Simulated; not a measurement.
# PHF2 (triplet): PBE, r2SCAN, PBE0, B3LYP, wB97M-V, B2PLYP over vertical spin and charge gaps, cc-pVDZ, part 2 of 3

Gaussian basis; cc-pVDZ, all electrons in the functionals, frozen cores in the correlation of double hybrids and RPA. The steps go on from the part before.

## Step 15: PBE0, charge 1, doublet

Input file in.yaml:

```yaml
crystal:
  periodic: [false, false, false]
  atoms:
    - {symbol: F, position_ang: [0.000000, -0.118388, 1.617771]}
    - {symbol: P, position_ang: [0.000000, 0.096465, 0.000000]}
    - {symbol: F, position_ang: [0.000000, -0.118388, -1.617771]}
    - {symbol: H, position_ang: [0.000000, 1.498583, 0.000000]}
basis:
  gaussian: {orbitals: cc-pVDZ}
total_charge: 1
magnetization: {spin_polarized: true, initial_magnetization: 1}
hamiltonian: {xc: {name: PBE0}}
output: {forces: true, orbitals: {seedname: orbitals}}
```

Started as:

```
$ dft run in.yaml --threads 1 --pin off --events-out ev --progress --plain --max-ram 2816MiB --backend cpu
```

The program printed:

```text
Functional definition: PBE0
  name "PBE0"
  cite "Adamo & Barone, J. Chem. Phys. 110, 6158 (1999) doi:10.1063/1.478522"
  cite "Perdew, Burke & Ernzerhof, Phys. Rev. Lett. 77, 3865 (1996) doi:10.1103/PhysRevLett.77.3865"
  parent pbe
  parameter a = 0.25
  parameter kappa = 0.804
  parameter beta = 0.06672455060314922
  exchange = (1 - a)*pbe_x(kappa = kappa, mu = beta*pi^2/3) + a*exact_x
  correlation = pbe_c(beta = beta)
494 factors; integrals over basis functions are off by at most 1.2e-3 eV
mean field evaluation 1: about -14707.4630 eV, gradient 5.8e1 eV
mean field evaluation 2: about -14656.7405 eV, gradient 1.3e2 eV
mean field evaluation 4: about -14718.5776 eV, gradient 2.3e0 eV
mean field evaluation 8: about -14718.7234 eV, gradient 8.7e-2 eV
mean field evaluation 16: about -14718.7235 eV, gradient 1.6e-4 eV
mean field -14718.72349249 eV, -540.9031116398 hartree, gradient 5.1e-5 eV, S^2 0.755905; 1 other end points of the search recorded, 0 dependent functions left out
the calculation of the forces begins
reference -14718.72350651 eV, -540.9031121551 hartree; 17, 16 occupied and 34, 35 virtual orbitals, 494 factors
Total energy: -14718.72350651 eV, -540.9031121551 hartree
Atom 0 at     0.000000    -0.118388     1.617771 Å, force    -0.000000     0.226937    -1.087305 eV/Å
Atom 1 at     0.000000     0.096465     0.000000 Å, force     0.000000    -1.179344    -0.000000 eV/Å
Atom 2 at     0.000000    -0.118388    -1.617771 Å, force    -0.000000     0.226937     1.087305 eV/Å
Atom 3 at     0.000000     1.498583     0.000000 Å, force    -0.000000     0.725470     0.000000 eV/Å
Dipole moment:     0.000000     0.344631     0.000000 e Å
```

Run time: 1.5 s. Hardware: 1 thread of AMD EPYC 7R13, shared host.

From the report: ⟨S²⟩ of the determinant 0.756 (pure doublet: 0.75).

From charge 0, triplet: +220.9 kcal/mol.

## Step 16: PBE0, charge 1, quartet

in.yaml, as its differences from that of step 15:

```diff
@@ -10,4 +10,4 @@
 total_charge: 1
-magnetization: {spin_polarized: true, initial_magnetization: 1}
+magnetization: {spin_polarized: true, initial_magnetization: 3}
 hamiltonian: {xc: {name: PBE0}}
-output: {forces: true, orbitals: {seedname: orbitals}}
+output: {orbitals: {seedname: orbitals}}
```

The command is unchanged.

The program printed, shortened:

```text
Functional definition: PBE0
  name "PBE0"
  cite "Adamo & Barone, J. Chem. Phys. 110, 6158 (1999) doi:10.1063/1.478522"
  cite "Perdew, Burke & Ernzerhof, Phys. Rev. Lett. 77, 3865 (1996) doi:10.1103/PhysRevLett.77.3865"
  parent pbe
[...]
494 factors; integrals over basis functions are off by at most 1.2e-3 eV
[...]
mean field -14714.49485638 eV, -540.7477121291 hartree, gradient 2.2e-5 eV, S^2 3.760692; 3 other end points of the search recorded, 0 dependent functions left out
reference -14714.49487127 eV, -540.7477126762 hartree; 18, 15 occupied and 33, 36 virtual orbitals, 494 factors
Total energy: -14714.49487127 eV, -540.7477126762 hartree
```

It took 1.8 s on 1 thread of AMD EPYC 7R13, shared host.

From the report: ⟨S²⟩ of the determinant 3.761 (pure quartet: 3.75).

From charge 0, triplet: +318.4 kcal/mol.

The fields below are evaluated on a grid from the run's orbitals.

Frontier orbitals at PBE0/cc-pVDZ (alpha spin), with the share of their density that lies nearest to each atom:

| orbital | energy (eV) | lies on |
| --- | --- | --- |
| HOMO | -14.82 | P2 71 %; F1, F3 about 11 % each; H4 6 % |
| LUMO | -6.56 | P2 47 %; H4 43 % |

ELF in a plane through or near 4 of the atoms.

Values, 10 rows by 14 columns:
```
0.00 0.00 0.00 0.00 0.00 0.00 0.00 0.00 0.00 0.00 0.00 0.00 0.00 0.00
0.00 0.00 0.00 0.00 0.00 0.00 0.00 0.00 0.00 0.00 0.00 0.00 0.00 0.00
0.00 0.00 0.00 0.00 0.00 0.06 0.80 0.90 0.49 0.01 0.00 0.00 0.00 0.00
0.00 0.00 0.00 0.00 0.00 0.14 0.99 1.00 0.90 0.01 0.00 0.00 0.00 0.00
0.00 0.00 0.02 0.24 0.34 0.15 0.84 0.90 0.51 0.22 0.35 0.10 0.00 0.00
0.00 0.00 0.16 0.75 0.50 0.74 0.18 0.67 0.36 0.49 0.87 0.45 0.01 0.00
0.00 0.00 0.07 0.53 0.80 0.72 0.45 0.43 0.38 0.81 0.75 0.25 0.00 0.00
0.00 0.00 0.00 0.04 0.11 0.04 0.17 0.39 0.04 0.08 0.08 0.01 0.00 0.00
0.00 0.00 0.00 0.00 0.00 0.00 0.02 0.03 0.01 0.00 0.00 0.00 0.00 0.00
0.00 0.00 0.00 0.00 0.00 0.00 0.00 0.00 0.00 0.00 0.00 0.00 0.00 0.00
```
The map spans 8.4 Å across and 7.5 Å up, centred on the molecule. Atoms in the plane (x, y in Å): F1 (1.6, -0.5), P2 (0.0, -0.2), F3 (-1.6, -0.5), H4 (0.0, 1.2).

On the surface of density 0.002 e/bohr³ the electrostatic potential runs from 4.74 V near F3 to 8.37 V near H4.

The spin density lies nearest to P2 46 %; F1, F3 about 20 % each; H4 13 %.

## Step 17: B3LYP, charge 0, triplet

in.yaml, as its differences from that of step 16:

```diff
@@ -9,5 +9,3 @@
   gaussian: {orbitals: cc-pVDZ}
-total_charge: 1
-magnetization: {spin_polarized: true, initial_magnetization: 3}
-hamiltonian: {xc: {name: PBE0}}
-output: {orbitals: {seedname: orbitals}}
+magnetization: {spin_polarized: true, initial_magnetization: 2}
+hamiltonian: {xc: {name: B3LYP}}
```

The command is unchanged.

The program printed, shortened:

```text
Functional definition: B3LYP
  name "B3LYP"
  cite "Stephens, Devlin, Chabalowski & Frisch, J. Phys. Chem. 98, 11623 (1994) doi:10.1021/j100096a001"
  cite "Becke, Phys. Rev. A 38, 3098 (1988) doi:10.1103/PhysRevA.38.3098"
  cite "Lee, Yang & Parr, Phys. Rev. B 37, 785 (1988) doi:10.1103/PhysRevB.37.785"
  cite "Vosko, Wilk & Nusair, Can. J. Phys. 58, 1200 (1980) doi:10.1139/p80-159"
[...]
494 factors; integrals over basis functions are off by at most 1.2e-3 eV
[...]
mean field -14737.30045920 eV, -541.5858025744 hartree, gradient 2.1e-5 eV, S^2 2.003331; 0 other end points of the search recorded, 0 dependent functions left out
reference -14737.30060650 eV, -541.5858079876 hartree; 18, 16 occupied and 33, 35 virtual orbitals, 494 factors
Total energy: -14737.30060650 eV, -541.5858079876 hartree
```

Wall time 1.3 s (1 thread of AMD EPYC 7R13, shared host).

From the report: ⟨S²⟩ of the determinant 2.003 (pure triplet: 2.00).

## Step 18: B3LYP, charge 0, singlet

in.yaml, as its differences from that of step 17:

```diff
@@ -9,3 +9,3 @@
   gaussian: {orbitals: cc-pVDZ}
-magnetization: {spin_polarized: true, initial_magnetization: 2}
+magnetization: {spin_polarized: true, initial_magnetization: 0}
 hamiltonian: {xc: {name: B3LYP}}
```

The command is unchanged.

The program printed, shortened:

```text
Functional definition: B3LYP
  name "B3LYP"
  cite "Stephens, Devlin, Chabalowski & Frisch, J. Phys. Chem. 98, 11623 (1994) doi:10.1021/j100096a001"
  cite "Becke, Phys. Rev. A 38, 3098 (1988) doi:10.1103/PhysRevA.38.3098"
  cite "Lee, Yang & Parr, Phys. Rev. B 37, 785 (1988) doi:10.1103/PhysRevB.37.785"
  cite "Vosko, Wilk & Nusair, Can. J. Phys. 58, 1200 (1980) doi:10.1139/p80-159"
[...]
494 factors; integrals over basis functions are off by at most 1.2e-3 eV
[...]
mean field -14737.32700629 eV, -541.5867781623 hartree, gradient 1.1e-5 eV, S^2 0.749708; 4 other end points of the search recorded, 0 dependent functions left out
reference -14737.32715224 eV, -541.5867835255 hartree; 17, 17 occupied and 34, 34 virtual orbitals, 494 factors
Total energy: -14737.32715224 eV, -541.5867835255 hartree
```

Run time: 2.6 s. Hardware: 1 thread of AMD EPYC 7R13, shared host.

From the report: ⟨S²⟩ of the determinant 0.750 (pure singlet: 0.00). The determinant of B3LYP (⟨S²⟩ 0.75) is far from a pure spin state, so its energy mixes those of several spin states; that is harmless only where they are near-degenerate.

From charge 0, triplet: -0.6 kcal/mol.

## Step 19: B3LYP, charge 0, quintet

in.yaml, as its differences from that of step 18:

```diff
@@ -9,3 +9,3 @@
   gaussian: {orbitals: cc-pVDZ}
-magnetization: {spin_polarized: true, initial_magnetization: 0}
+magnetization: {spin_polarized: true, initial_magnetization: 4}
 hamiltonian: {xc: {name: B3LYP}}
```

Same command.

The program printed, shortened:

```text
Functional definition: B3LYP
  name "B3LYP"
  cite "Stephens, Devlin, Chabalowski & Frisch, J. Phys. Chem. 98, 11623 (1994) doi:10.1021/j100096a001"
  cite "Becke, Phys. Rev. A 38, 3098 (1988) doi:10.1103/PhysRevA.38.3098"
  cite "Lee, Yang & Parr, Phys. Rev. B 37, 785 (1988) doi:10.1103/PhysRevB.37.785"
  cite "Vosko, Wilk & Nusair, Can. J. Phys. 58, 1200 (1980) doi:10.1139/p80-159"
[...]
494 factors; integrals over basis functions are off by at most 1.2e-3 eV
[...]
a density is far from that of the atoms, so the factors are made again for it
531 factors; integrals over basis functions are off by at most 1.1e-3 eV
mean field -14727.75245460 eV, -541.2349198772 hartree, gradient 7.1e-6 eV, S^2 6.006633; 0 other end points of the search recorded, 0 dependent functions left out
reference -14727.75261487 eV, -541.2349257674 hartree; 19, 15 occupied and 32, 36 virtual orbitals, 531 factors
Total energy: -14727.75261487 eV, -541.2349257674 hartree
```

Run time: 2.3 s. Hardware: 1 thread of AMD EPYC 7R13, shared host.

From the report: ⟨S²⟩ of the determinant 6.007 (pure quintet: 6.00).

From charge 0, triplet: +220.2 kcal/mol.

## Step 20: B3LYP, charge 1, doublet

in.yaml, as its differences from that of step 19:

```diff
@@ -9,3 +9,4 @@
   gaussian: {orbitals: cc-pVDZ}
-magnetization: {spin_polarized: true, initial_magnetization: 4}
+total_charge: 1
+magnetization: {spin_polarized: true, initial_magnetization: 1}
 hamiltonian: {xc: {name: B3LYP}}
```

The command is unchanged.

The program printed, shortened:

```text
Functional definition: B3LYP
  name "B3LYP"
  cite "Stephens, Devlin, Chabalowski & Frisch, J. Phys. Chem. 98, 11623 (1994) doi:10.1021/j100096a001"
  cite "Becke, Phys. Rev. A 38, 3098 (1988) doi:10.1103/PhysRevA.38.3098"
  cite "Lee, Yang & Parr, Phys. Rev. B 37, 785 (1988) doi:10.1103/PhysRevB.37.785"
  cite "Vosko, Wilk & Nusair, Can. J. Phys. 58, 1200 (1980) doi:10.1139/p80-159"
[...]
494 factors; integrals over basis functions are off by at most 1.2e-3 eV
[...]
mean field -14727.87612354 eV, -541.2394646270 hartree, gradient 6.3e-5 eV, S^2 0.754407; 1 other end points of the search recorded, 0 dependent functions left out
reference -14727.87626616 eV, -541.2394698683 hartree; 17, 16 occupied and 34, 35 virtual orbitals, 494 factors
Total energy: -14727.87626616 eV, -541.2394698683 hartree
```

Wall time 1.4 s (1 thread of AMD EPYC 7R13, shared host).

From the report: ⟨S²⟩ of the determinant 0.754 (pure doublet: 0.75).

From charge 0, triplet: +217.3 kcal/mol.

## Step 21: B3LYP, charge 1, quartet

in.yaml, as its differences from that of step 20:

```diff
@@ -10,3 +10,3 @@
 total_charge: 1
-magnetization: {spin_polarized: true, initial_magnetization: 1}
+magnetization: {spin_polarized: true, initial_magnetization: 3}
 hamiltonian: {xc: {name: B3LYP}}
```

The command is unchanged.

The program printed, shortened:

```text
Functional definition: B3LYP
  name "B3LYP"
  cite "Stephens, Devlin, Chabalowski & Frisch, J. Phys. Chem. 98, 11623 (1994) doi:10.1021/j100096a001"
  cite "Becke, Phys. Rev. A 38, 3098 (1988) doi:10.1103/PhysRevA.38.3098"
  cite "Lee, Yang & Parr, Phys. Rev. B 37, 785 (1988) doi:10.1103/PhysRevB.37.785"
  cite "Vosko, Wilk & Nusair, Can. J. Phys. 58, 1200 (1980) doi:10.1139/p80-159"
[...]
494 factors; integrals over basis functions are off by at most 1.2e-3 eV
[...]
mean field -14723.55370205 eV, -541.0806185671 hartree, gradient 3.1e-5 eV, S^2 3.759150; 2 other end points of the search recorded, 0 dependent functions left out
reference -14723.55384346 eV, -541.0806237641 hartree; 18, 15 occupied and 33, 36 virtual orbitals, 494 factors
Total energy: -14723.55384346 eV, -541.0806237641 hartree
```

Wall time 1.6 s (1 thread of AMD EPYC 7R13, shared host).

From the report: ⟨S²⟩ of the determinant 3.759 (pure quartet: 3.75).

From charge 0, triplet: +317.0 kcal/mol.

## Step 22: wB97M-V, charge 0, triplet

in.yaml, as its differences from that of step 21:

```diff
@@ -9,4 +9,4 @@
   gaussian: {orbitals: cc-pVDZ}
-total_charge: 1
-magnetization: {spin_polarized: true, initial_magnetization: 3}
-hamiltonian: {xc: {name: B3LYP}}
+magnetization: {spin_polarized: true, initial_magnetization: 2}
+hamiltonian: {xc: {name: wB97M-V}}
+output: {forces: true, orbitals: {seedname: orbitals}}
```

The command is unchanged.

The program printed:

```text
Functional definition: wB97M-V
  name "wB97M-V"
  cite "Mardirossian & Head-Gordon, J. Chem. Phys. 144, 214110 (2016) doi:10.1063/1.4952647"
  cite "Becke, J. Chem. Phys. 107, 8554 (1997) doi:10.1063/1.475007"
  cite "Vydrov & Van Voorhis, J. Chem. Phys. 133, 244103 (2010) doi:10.1063/1.3521275"
  # Of w^i u^j: cxij and so on, Table III.
  parameter omega = 0.3/bohr
  parameter cx = 0.15
  parameter cx01 = 1.007
  parameter cx10 = 0.259
  parameter css00 = 0.443
  parameter css04 = -1.437
  parameter css10 = -4.535
  parameter css20 = -3.390
  parameter css43 = 4.278
  parameter cos00 = 1.000
  parameter cos10 = 1.358
  parameter cos20 = 2.924
  parameter cos21 = -8.812
  parameter cos60 = -1.390
  parameter cos61 = 9.142
  parameter b = 6.0
  parameter c = 0.01
  gx(w, u) = 1 - cx + cx01*u + cx10*w
  gss(w, u) = css00 + css04*u^4 + css10*w + css20*w^2 + css43*w^4*u^3
  gos(w, u) = cos00 + cos10*w + (cos20 + cos21*u)*w^2 + (cos60 + cos61*u)*w^6
  exchange = spin_sum(e_x_unif_sr(omega)*gx(b97_w, b97_u_x)) + cx*exact_x_sr(omega) + exact_x_lr(omega)
  correlation = spin_sum(e_c_pw_mod_same_spin*gss(b97_w, b97_u_same))
      + integral(e_c_pw_mod_opposite_spin*gos(b97_w_opposite, b97_u_opposite)) + vv10(b, c)
494 factors; integrals over basis functions are off by at most 1.2e-3 eV
116 factors; integrals over basis functions are off by at most 8.4e-6 eV
mean field evaluation 1: about -14732.8693 eV, gradient 2.3e1 eV
mean field evaluation 2: about -14732.5728 eV, gradient 2.7e1 eV
mean field evaluation 4: about -14734.6746 eV, gradient 3.8e-1 eV
mean field evaluation 8: about -14734.7605 eV, gradient 4.9e-2 eV
mean field evaluation 16: about -14734.7606 eV, gradient 7.2e-5 eV
mean field -14734.76058949 eV, -541.4924640843 hartree, gradient 4.6e-5 eV, S^2 2.002652; 0 other end points of the search recorded, 0 dependent functions left out
the calculation of the forces begins
reference -14734.76061142 eV, -541.4924648901 hartree; 18, 16 occupied and 33, 35 virtual orbitals, 494 factors
Total energy: -14734.76061142 eV, -541.4924648901 hartree
Atom 0 at     0.000000    -0.118388     1.617771 Å, force    -0.000000    -0.171312     1.466303 eV/Å
Atom 1 at     0.000000     0.096465     0.000000 Å, force     0.000000     0.049611     0.000000 eV/Å
Atom 2 at     0.000000    -0.118388    -1.617771 Å, force    -0.000000    -0.171312    -1.466303 eV/Å
Atom 3 at     0.000000     1.498583     0.000000 Å, force     0.000000     0.293013    -0.000000 eV/Å
Dipole moment:     0.000000     0.176728     0.000000 e Å
```

It took 5.5 s on 1 thread of AMD EPYC 7R13, shared host; peak memory 0.25 GiB.

From the report: ⟨S²⟩ of the determinant 2.003 (pure triplet: 2.00).

## Step 23: wB97M-V, charge 0, singlet

in.yaml, as its differences from that of step 22:

```diff
@@ -9,4 +9,4 @@
   gaussian: {orbitals: cc-pVDZ}
-magnetization: {spin_polarized: true, initial_magnetization: 2}
+magnetization: {spin_polarized: true, initial_magnetization: 0}
 hamiltonian: {xc: {name: wB97M-V}}
-output: {forces: true, orbitals: {seedname: orbitals}}
+output: {orbitals: {seedname: orbitals}}
```

Launched as before.

The program printed, shortened:

```text
Functional definition: wB97M-V
  name "wB97M-V"
  cite "Mardirossian & Head-Gordon, J. Chem. Phys. 144, 214110 (2016) doi:10.1063/1.4952647"
  cite "Becke, J. Chem. Phys. 107, 8554 (1997) doi:10.1063/1.475007"
  cite "Vydrov & Van Voorhis, J. Chem. Phys. 133, 244103 (2010) doi:10.1063/1.3521275"
  # Of w^i u^j: cxij and so on, Table III.
[...]
  gx(w, u) = 1 - cx + cx01*u + cx10*w
[...]
494 factors; integrals over basis functions are off by at most 1.2e-3 eV
116 factors; integrals over basis functions are off by at most 8.4e-6 eV
[...]
mean field -14734.85165749 eV, -541.4958107715 hartree, gradient 1.6e-5 eV, S^2 0.619040; 6 other end points of the search recorded, 0 dependent functions left out
reference -14734.85168009 eV, -541.4958116023 hartree; 17, 17 occupied and 34, 34 virtual orbitals, 494 factors
Total energy: -14734.85168009 eV, -541.4958116023 hartree
```

Wall time 12 s (1 thread of AMD EPYC 7R13, shared host); peak memory 0.25 GiB.

From the report: ⟨S²⟩ of the determinant 0.619 (pure singlet: 0.00). The determinant of wB97M-V (⟨S²⟩ 0.62) is far from a pure spin state, so its energy mixes those of several spin states; that is harmless only where they are near-degenerate.

From charge 0, triplet: -2.1 kcal/mol.

## Step 24: wB97M-V, charge 0, quintet

in.yaml, as its differences from that of step 23:

```diff
@@ -9,4 +9,4 @@
   gaussian: {orbitals: cc-pVDZ}
-magnetization: {spin_polarized: true, initial_magnetization: 0}
+magnetization: {spin_polarized: true, initial_magnetization: 4}
 hamiltonian: {xc: {name: wB97M-V}}
-output: {orbitals: {seedname: orbitals}}
+output: {forces: true, orbitals: {seedname: orbitals}}
```

Same command.

The program printed:

```text
Functional definition: wB97M-V
  name "wB97M-V"
  cite "Mardirossian & Head-Gordon, J. Chem. Phys. 144, 214110 (2016) doi:10.1063/1.4952647"
  cite "Becke, J. Chem. Phys. 107, 8554 (1997) doi:10.1063/1.475007"
  cite "Vydrov & Van Voorhis, J. Chem. Phys. 133, 244103 (2010) doi:10.1063/1.3521275"
  # Of w^i u^j: cxij and so on, Table III.
  parameter omega = 0.3/bohr
  parameter cx = 0.15
  parameter cx01 = 1.007
  parameter cx10 = 0.259
  parameter css00 = 0.443
  parameter css04 = -1.437
  parameter css10 = -4.535
  parameter css20 = -3.390
  parameter css43 = 4.278
  parameter cos00 = 1.000
  parameter cos10 = 1.358
  parameter cos20 = 2.924
  parameter cos21 = -8.812
  parameter cos60 = -1.390
  parameter cos61 = 9.142
  parameter b = 6.0
  parameter c = 0.01
  gx(w, u) = 1 - cx + cx01*u + cx10*w
  gss(w, u) = css00 + css04*u^4 + css10*w + css20*w^2 + css43*w^4*u^3
  gos(w, u) = cos00 + cos10*w + (cos20 + cos21*u)*w^2 + (cos60 + cos61*u)*w^6
  exchange = spin_sum(e_x_unif_sr(omega)*gx(b97_w, b97_u_x)) + cx*exact_x_sr(omega) + exact_x_lr(omega)
  correlation = spin_sum(e_c_pw_mod_same_spin*gss(b97_w, b97_u_same))
      + integral(e_c_pw_mod_opposite_spin*gos(b97_w_opposite, b97_u_opposite)) + vv10(b, c)
494 factors; integrals over basis functions are off by at most 1.2e-3 eV
116 factors; integrals over basis functions are off by at most 8.4e-6 eV
mean field evaluation 1: about -14723.7781 eV, gradient 9.8e0 eV
mean field evaluation 2: about -14724.5233 eV, gradient 3.6e0 eV
mean field evaluation 4: about -14724.6721 eV, gradient 8.7e-1 eV
mean field evaluation 8: about -14724.8002 eV, gradient 2.1e-1 eV
mean field evaluation 16: about -14724.8025 eV, gradient 1.8e-3 eV
a density is far from that of the atoms, so the factors are made again for it
531 factors; integrals over basis functions are off by at most 1.1e-3 eV
117 factors; integrals over basis functions are off by at most 8.4e-6 eV
mean field -14724.80249455 eV, -541.1265108451 hartree, gradient 1.8e-5 eV, S^2 6.006169; 0 other end points of the search recorded, 0 dependent functions left out
the calculation of the forces begins
reference -14724.80251761 eV, -541.1265116927 hartree; 19, 15 occupied and 32, 36 virtual orbitals, 531 factors
Total energy: -14724.80251761 eV, -541.1265116927 hartree
Atom 0 at     0.000000    -0.118388     1.617771 Å, force    -0.000000     0.947913     2.500954 eV/Å
Atom 1 at     0.000000     0.096465     0.000000 Å, force     0.000000   -12.417705     0.000000 eV/Å
Atom 2 at     0.000000    -0.118388    -1.617771 Å, force    -0.000000     0.947913    -2.500954 eV/Å
Atom 3 at     0.000000     1.498583     0.000000 Å, force     0.000000    10.521879    -0.000000 eV/Å
Dipole moment:     0.000000    -0.135533     0.000000 e Å
```

Wall time 11 s (1 thread of AMD EPYC 7R13, shared host); peak memory 0.25 GiB.

From the report: ⟨S²⟩ of the determinant 6.006 (pure quintet: 6.00).

From charge 0, triplet: +229.6 kcal/mol.

(Part 2 of 3 ends here.)
